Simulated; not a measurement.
# SiH (doublet): wave-function methods side by side at distance Si1–H2 = 2.144 Å, cc-pVTZ

Aim: climb from Hartree-Fock through coupled cluster and multireference methods for SiH (doublet) at one geometry and basis, and see what each rung misses.

Method: cc-pVTZ, core rule «outside noble gas», up to 5 orbitals frozen; program: unnamed code, Gaussian basis.

Plan: UHF; CCSD(T) on ROHF; CCSD(T) on UHF; BCCD(T) on ROHF; CISD; CCSDT(Q) on ROHF; CCSDT(Q) on UHF; CASSCF and MRCISD+Q, 3 electrons in 3 orbitals; CASSCF and NEVPT2, 3 electrons in 3 orbitals; CASSCF and MRCISD+Q, 5 electrons in 5 orbitals; CASSCF and NEVPT2, 5 electrons in 5 orbitals; Full CI.

22 further runs of the same task are left out: 1 for a known fault of the program, 19 that didn't finish, 2 set aside as unsound or not needed.

## (1) The system

The geometry derives from a PBE0/def2-TZVP stationary point (not a proven minimum). One bond is set to the value named and the two fragments are kept rigid.

2 atoms, charge 0, spin multiplicity 2.

Atoms are counted from 1 here; the program's logs count them from 0.

No contacts short enough for the rule that draws bonds.

In the tables R marks a restricted open-shell determinant and U an unrestricted one; 'pair' is the active space of 3 electrons in 3 orbitals; 'valence' is the active space of 5 electrons in 5 orbitals; energies count from the table's Hartree-Fock row.

## (2) UHF

in.yaml reads:

```yaml
crystal:
  periodic: [false, false, false]
  atoms:
    - {symbol: Si, position_ang: [0.000000, 0.000000, 0.000000]}
    - {symbol: H, position_ang: [0.000000, 0.000000, 2.144000]}
basis:
  gaussian: {orbitals: cc-pVTZ}
magnetization: {spin_polarized: true, initial_magnetization: 1}
hamiltonian: {xc: hf}
output: {orbitals: {seedname: orbitals}}
```

Run with:

```sh
dft run in.yaml --threads 1 --pin off --events-out ev --progress --plain --max-ram 2393MiB
```

What it wrote:

```text
Functional definition: HF
  name "HF"
  cite "Fock, Z. Phys. 61, 126 (1930) doi:10.1007/BF01340294"
  parent pbe
  exchange = exact_x
  correlation = 0
415 factors; their error is unknown
mean field evaluation 1: about -7873.7784 eV, gradient 6.2e0 eV
mean field evaluation 2: about -7874.3164 eV, gradient 2.2e0 eV
mean field evaluation 4: about -7874.3872 eV, gradient 2.9e-1 eV
mean field evaluation 8: about -7874.3903 eV, gradient 1.3e-1 eV
mean field evaluation 16: about -7874.3798 eV, gradient 8.6e-2 eV
mean field evaluation 32: about -7874.2163 eV, gradient 2.2e0 eV
mean field evaluation 64: about -7874.5818 eV, gradient 6.9e-2 eV
mean field evaluation 96: about -7874.3164 eV, gradient 2.2e0 eV
mean field evaluation 128: about -7874.5795 eV, gradient 5.8e-2 eV
mean field -7874.62445065 eV, -289.3871109491 hartree, gradient 1.2e-5 eV, S^2 0.940943; 2 other end points of the search recorded, 0 dependent functions left out
reference -7874.62445065 eV, -289.3871109491 hartree; 8, 7 occupied and 40, 41 virtual orbitals, 415 factors
Total energy: -7874.62445065 eV, -289.3871109491 hartree
```

Run time: 0.39 s. Hardware: 1 thread of Arm Neoverse V2, shared host.

From the report: ⟨S²⟩ of the determinant 0.941 (pure doublet: 0.75).

## (3) CCSD(T) on ROHF

in.yaml reads:

```yaml
crystal:
  periodic: [false, false, false]
  atoms:
    - {symbol: Si, position_ang: [0.000000, 0.000000, 0.000000]}
    - {symbol: H, position_ang: [0.000000, 0.000000, 2.144000]}
basis:
  gaussian: {orbitals: cc-pVTZ}
magnetization: {spin_polarized: false, initial_magnetization: 1}
correlation: {method: ccsd_t, electrons: outside_noble_gas}
output: {forces: true}
```

Launched as before.

What it wrote (excerpt; [...] marks lines left out):

```text
Functional definition: HF
  name "HF"
  cite "Fock, Z. Phys. 61, 126 (1930) doi:10.1007/BF01340294"
  parent pbe
[...]
278 factors; integrals over basis functions are off by at most 1.1e-3 eV
[...]
mean field -7874.45452327 eV, -289.3808662333 hartree, gradient 8.1e-6 eV, S^2 0.750000; 4 other end points of the search recorded, 0 dependent functions left out
[...]
determinant -7874.45452327 eV, -289.3808662333 hartree, with singles and doubles -7877.68694545 eV, -289.4996555574 hartree
determinant -7872.06865096 eV, -289.2931870429 hartree, with singles and doubles -7874.95399380 eV, -289.3992214368 hartree
determinant -7871.65857953 eV, -289.2781171961 hartree, with singles and doubles -7874.83737728 eV, -289.3949358587 hartree
5 core orbitals not correlated: weight in the atoms' cores, before any rotation towards them, 1.000 or more for the frozen orbitals, at most 0.000 for the correlated occupied ones
reference -7874.45452327 eV, -289.3808662333 hartree; 3, 2 occupied and 40, 41 virtual orbitals, 278 factors
second order -2.32793543 eV of doubles, -0.07258349 eV of singles
cycle   1  -3.14273650 eV  change   -1.1e-1 eV  update   1.9e-2
[...]
cycle  12  -3.15434908 eV  change   -1.1e-6 eV  update   1.0e-6
perturbative correction -0.11771011 eV, -0.0043257668 hartree
[...]
Total energy: -7877.72658246 eV, -289.5011121905 hartree
Atom 0 at     0.000000     0.000000     0.000000 Å, force    -0.000000     0.000000     2.547365 eV/Å
Atom 1 at     0.000000     0.000000     2.144000 Å, force    -0.000000     0.000000    -2.547365 eV/Å
Dipole moment:     0.000000     0.000000    -0.266032 e Å
```

Run time: 1.6 s. Hardware: 1 thread of Arm Neoverse V2, shared host.

From the report: correlation -3.2721 eV; T1 0.032; largest double amplitude 0.16.

## (4) CCSD(T) on UHF

in.yaml: that of step 3 with these lines changed.

```diff
@@ -7,3 +7,3 @@
   gaussian: {orbitals: cc-pVTZ}
-magnetization: {spin_polarized: false, initial_magnetization: 1}
+magnetization: {spin_polarized: true, initial_magnetization: 1}
 correlation: {method: ccsd_t, electrons: outside_noble_gas}
```

The command is unchanged.

What it wrote (excerpt; [...] marks lines left out):

```text
Functional definition: HF
  name "HF"
  cite "Fock, Z. Phys. 61, 126 (1930) doi:10.1007/BF01340294"
  parent pbe
[...]
278 factors; integrals over basis functions are off by at most 1.1e-3 eV
[...]
mean field -7874.62473374 eV, -289.3871213528 hartree, gradient 1.8e-6 eV, S^2 0.940947; 12 other end points of the search recorded, 0 dependent functions left out
determinant -7874.62473374 eV, -289.3871213528 hartree, with singles and doubles -7877.66609122 eV, -289.4988891786 hartree
determinant -7873.73019032 eV, -289.3542474881 hartree, with singles and doubles -7875.89404852 eV, -289.4337678104 hartree
determinant -7873.52925498 eV, -289.3468632508 hartree, with singles and doubles -7875.73290402 eV, -289.4278458593 hartree
determinant -7872.16187888 eV, -289.2966131058 hartree, with singles and doubles -7875.00776259 eV, -289.4011974031 hartree
determinant -7872.05341604 eV, -289.2926271700 hartree, with singles and doubles -7874.23487169 eV, -289.3727941865 hartree
determinant -7871.82167887 eV, -289.2841109862 hartree, with singles and doubles -7874.86932660 eV, -289.3961099742 hartree
5 core orbitals not correlated: weight in the atoms' cores, before any rotation towards them, 1.000 or more for the frozen orbitals, at most 0.000 for the correlated occupied ones
reference -7874.62473374 eV, -289.3871213528 hartree; 3, 2 occupied and 40, 41 virtual orbitals, 278 factors
second order -2.12805359 eV of doubles, -0.00000000 eV of singles
cycle   1  -2.97055902 eV  change   -1.3e-1 eV  update   2.0e-2
[...]
cycle  14  -2.98494038 eV  change   -1.4e-7 eV  update   1.1e-7
perturbative correction -0.11383362 eV, -0.0041833086 hartree
[...]
Total energy: -7877.72350775 eV, -289.5009991971 hartree
Atom 0 at     0.000000     0.000000     0.000000 Å, force    -0.000000     0.000000     2.606888 eV/Å
Atom 1 at     0.000000     0.000000     2.144000 Å, force    -0.000000    -0.000000    -2.606888 eV/Å
Dipole moment:     0.000000    -0.000000    -0.272756 e Å
```

Run time: 2.9 s. Hardware: 1 thread of Arm Neoverse V2, shared host.

From the report: ⟨S²⟩ of the determinant 0.941 (pure doublet: 0.75); correlation -3.0988 eV; T1 0.063; largest double amplitude 0.16.

## (5) BCCD(T) on ROHF

in.yaml reads:

```yaml
crystal:
  periodic: [false, false, false]
  atoms:
    - {symbol: Si, position_ang: [0.000000, 0.000000, 0.000000]}
    - {symbol: H, position_ang: [0.000000, 0.000000, 2.144000]}
basis:
  gaussian: {orbitals: cc-pVTZ}
magnetization: {spin_polarized: false, initial_magnetization: 1}
correlation: {method: bccd_t, electrons: outside_noble_gas}
```

The command is unchanged.

What it wrote (excerpt; [...] marks lines left out):

```text
Functional definition: HF
  name "HF"
  cite "Fock, Z. Phys. 61, 126 (1930) doi:10.1007/BF01340294"
  parent pbe
[...]
278 factors; integrals over basis functions are off by at most 1.1e-3 eV
[...]
mean field -7874.45452327 eV, -289.3808662333 hartree, gradient 8.1e-6 eV, S^2 0.750000; 4 other end points of the search recorded, 0 dependent functions left out
[...]
determinant -7874.45452327 eV, -289.3808662333 hartree, with singles and doubles -7877.68694545 eV, -289.4996555574 hartree
determinant -7872.06865096 eV, -289.2931870429 hartree, with singles and doubles -7874.95399380 eV, -289.3992214368 hartree
determinant -7871.65857953 eV, -289.2781171961 hartree, with singles and doubles -7874.83737728 eV, -289.3949358587 hartree
5 core orbitals not correlated: weight in the atoms' cores, before any rotation towards them, 1.000 or more for the frozen orbitals, at most 0.000 for the correlated occupied ones
reference -7874.45452327 eV, -289.3808662333 hartree; 3, 2 occupied and 40, 41 virtual orbitals, 278 factors
second order -2.32793543 eV of doubles, -0.07258349 eV of singles
cycle   1  -3.14431235 eV  change   -1.2e-1 eV  update   2.1e-2
[...]
cycle  10  -3.15151239 eV  change    4.7e-6 eV  update   6.0e-6
perturbative correction -0.11939616 eV, -0.0043877281 hartree
Total energy: -7877.72543183 eV, -289.5010699056 hartree
```

Wall time 1.1 s (1 thread of Arm Neoverse V2, shared host).

From the report: correlation -3.2709 eV; largest double amplitude 0.16.

## (6) CISD

in.yaml: that of step 5 with these lines changed.

```diff
@@ -8,2 +8,2 @@
 magnetization: {spin_polarized: false, initial_magnetization: 1}
-correlation: {method: bccd_t, electrons: outside_noble_gas}
+correlation: {active_space: {ras: {orbitals: [2, 1, 40], electrons: 5, max_holes: 2, max_particles: 2}, fixed_orbitals: true}}
```

Launched as before.

What it wrote:

```text
Functional definition: HF
  name "HF"
  cite "Fock, Z. Phys. 61, 126 (1930) doi:10.1007/BF01340294"
  parent pbe
  exchange = exact_x
  correlation = 0
278 factors; integrals over basis functions are off by at most 1.1e-3 eV
mean field evaluation 1: about -7873.9306 eV, gradient 7.5e0 eV
mean field evaluation 2: about -7873.9309 eV, gradient 7.5e0 eV
mean field evaluation 4: about -7874.4502 eV, gradient 7.6e-1 eV
mean field evaluation 8: about -7874.4545 eV, gradient 5.9e-4 eV
mean field evaluation 16: about -7874.4545 eV, gradient 5.2e-7 eV
mean field -7874.45452327 eV, -289.3808662333 hartree, gradient 8.1e-6 eV, S^2 0.750000; 2 other end points of the search recorded, 0 dependent functions left out
reference -7874.45452327 eV, -289.3808662333 hartree; 8, 7 occupied and 40, 41 virtual orbitals, 278 factors
state -7877.49218752 eV, -289.4924983354 hartree
Total energy: -7877.49218752 eV, -289.4924983354 hartree
```

Wall time 0.57 s (1 thread of Arm Neoverse V2, shared host).

From the report: 5,083 determinants.

## (7) CCSDT(Q) on ROHF

in.yaml: that of step 6 with these lines changed.

```diff
@@ -8,2 +8,2 @@
 magnetization: {spin_polarized: false, initial_magnetization: 1}
-correlation: {active_space: {ras: {orbitals: [2, 1, 40], electrons: 5, max_holes: 2, max_particles: 2}, fixed_orbitals: true}}
+correlation: {method: ccsdt_q, electrons: outside_noble_gas}
```

Launched as before.

What it wrote (excerpt; [...] marks lines left out):

```text
Functional definition: HF
  name "HF"
  cite "Fock, Z. Phys. 61, 126 (1930) doi:10.1007/BF01340294"
  parent pbe
[...]
514 factors; integrals over basis functions are off by at most 1.9e-7 eV
[...]
mean field -7874.45452948 eV, -289.3808664616 hartree, gradient 3.7e-6 eV, S^2 0.750000; 4 other end points of the search recorded, 0 dependent functions left out
[...]
determinant -7874.45452948 eV, -289.3808664616 hartree, with singles and doubles -7877.68696188 eV, -289.4996561610 hartree
determinant -7872.06866373 eV, -289.2931875122 hartree, with singles and doubles -7874.95401058 eV, -289.3992220533 hartree
determinant -7871.65860552 eV, -289.2781181509 hartree, with singles and doubles -7874.83739142 eV, -289.3949363781 hartree
5 core orbitals not correlated: weight in the atoms' cores, before any rotation towards them, 1.000 or more for the frozen orbitals, at most 0.000 for the correlated occupied ones
reference -7874.45452948 eV, -289.3808664616 hartree; 3, 2 occupied and 40, 41 virtual orbitals, 514 factors
second order -2.32795465 eV of doubles, -0.07258304 eV of singles
cycle   1  -2.86814094 eV  change   -4.7e-1 eV  update   8.0e-2
[...]
cycle  18  -3.30271816 eV  change    1.0e-7 eV  update   2.1e-7
perturbative correction -0.00402052 eV, -0.0001477515 hartree
Total energy: -7877.76126817 eV, -289.5023868667 hartree
```

Wall time 9.5 s (1 thread of Arm Neoverse V2, shared host).

From the report: correlation -3.3067 eV; T1 0.033; largest double amplitude 0.17.

## (8) CCSDT(Q) on UHF

in.yaml: that of step 7 with these lines changed.

```diff
@@ -7,3 +7,3 @@
   gaussian: {orbitals: cc-pVTZ}
-magnetization: {spin_polarized: false, initial_magnetization: 1}
+magnetization: {spin_polarized: true, initial_magnetization: 1}
 correlation: {method: ccsdt_q, electrons: outside_noble_gas}
```

Same command.

What it wrote (excerpt; [...] marks lines left out):

```text
Functional definition: HF
  name "HF"
  cite "Fock, Z. Phys. 61, 126 (1930) doi:10.1007/BF01340294"
  parent pbe
[...]
514 factors; integrals over basis functions are off by at most 1.9e-7 eV
[...]
mean field -7874.62473617 eV, -289.3871214417 hartree, gradient 9.9e-7 eV, S^2 0.940943; 12 other end points of the search recorded, 0 dependent functions left out
determinant -7874.62473617 eV, -289.3871214417 hartree, with singles and doubles -7877.66610417 eV, -289.4988896542 hartree
determinant -7873.73019070 eV, -289.3542475024 hartree, with singles and doubles -7875.89405374 eV, -289.4337680024 hartree
determinant -7873.52926577 eV, -289.3468636473 hartree, with singles and doubles -7875.73291892 eV, -289.4278464070 hartree
determinant -7872.16189021 eV, -289.2966135223 hartree, with singles and doubles -7875.00778224 eV, -289.4011981252 hartree
determinant -7872.05342418 eV, -289.2926274690 hartree, with singles and doubles -7874.23487573 eV, -289.3727943350 hartree
determinant -7871.82170552 eV, -289.2841119654 hartree, with singles and doubles -7874.86934519 eV, -289.3961106574 hartree
5 core orbitals not correlated: weight in the atoms' cores, before any rotation towards them, 1.000 or more for the frozen orbitals, at most 0.000 for the correlated occupied ones
reference -7874.62473617 eV, -289.3871214417 hartree; 3, 2 occupied and 40, 41 virtual orbitals, 514 factors
second order -2.12807228 eV of doubles, -0.00000000 eV of singles
cycle   1  -2.57771211 eV  change   -4.5e-1 eV  update   8.1e-2
[...]
cycle  19  -3.13341855 eV  change    3.8e-7 eV  update   1.8e-7
perturbative correction -0.00416642 eV, -0.0001531132 hartree
Total energy: -7877.76232114 eV, -289.5024255627 hartree
```

It took 11 s on 1 thread of Arm Neoverse V2, shared host.

From the report: ⟨S²⟩ of the determinant 0.941 (pure doublet: 0.75); correlation -3.1376 eV; T1 0.067; largest double amplitude 0.18.

(Part 1 of 2 ends here.)
